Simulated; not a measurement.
**Property card for Mo**

Mo:
```xyz
1
Lattice="-1.5754 1.5754 1.5754 1.5754 -1.5754 1.5754 1.5754 1.5754 -1.5754" Properties=species:S:1:pos:R:3 pbc="T T T"
Mo     0.0000     0.0000     0.0000
```

Space group Im-3m (No. 229), bcc (W type); conventional cell a = 3.1507 Å, b = 3.1507 Å, c = 3.1507 Å, α = 90.00°, β = 90.00°, γ = 90.00°.

Method: r²SCAN in a plane-wave PAW code. Structure relaxed to zero pressure with the same functional. Other levels are named where they apply.

### Cell and energy

```yaml
volume_per_atom: 15.64 Å³
density: 10.19 g/cm³
```

### Electronic structure

```yaml
electronic_character: metallic (no gap)
Density of states at the Fermi level: 0.55 states/eV per atom (mean over ±0.08 eV)
Gap with spin–orbit coupling: none (metallic)
```

### Mechanics

```yaml
Bulk modulus (Birch–Murnaghan fit): 272 GPa
Pressure derivative B′: 4.2
Elastic constants (relaxed ions, GPa): C11 = 494, C12 = 162, C44 = 106
mechanical_stability: stable (all eigenvalues of C positive)
hill_bulk_and_shear_moduli: 273 and 127 GPa
Young's modulus: 329 GPa
Poisson's ratio: 0.30
debye_temperature_from_the_elastic_constants: 469 K
```

Measured values beside these (the calculation is for a static lattice, so differences also hold thermal and zero-point effects unless the basis says static lattice):

```tsv
quantity	measured	r²SCAN	basis and source
a (Å)	3.141	3.151	static lattice; 0 K; static lattice: zero-point anharmonic expansion removed; as given in Daniel Mejia-Rodriguez, S. B. Trickey, Physical review. B. (2018), arXiv:1807.09216
B₀ (GPa)	265	272	static lattice; 0 K; zero-point energy and finite temperature contributions removed; as given in Vázquez-Parga, Fernández-Martínez, Viñes, J. Chem. Theory Comput. (2023), doi:10.1021/acs.jctc.3c00612
C11 (GPa)	478	494	0 K or low temperature; 0 K; as given in X. Gong, A. Dal Corso, The Journal of Chemical Physics (2024), arXiv:2406.16634
C12 (GPa)	160	162	0 K or low temperature; 0 K; as given in X. Gong, A. Dal Corso, The Journal of Chemical Physics (2024), arXiv:2406.16634
C44 (GPa)	112	106	0 K or low temperature; 0 K; as given in X. Gong, A. Dal Corso, The Journal of Chemical Physics (2024), arXiv:2406.16634
```

Symmetry was held in the r²SCAN relaxation. No spin polarisation was allowed. As this level gives no gap, shear constants depend on the k-mesh and smearing (Fermi–Dirac, 0.1 eV here). Scalar-relativistic: spin–orbit coupling is off unless named, which matters more the heavier the elements.

Potentials: the earlier of the program's two PAW sets. The files were generated under PBE; for other functionals the program regenerates the frozen cores, and for LDA and PBEsol the local potential too.
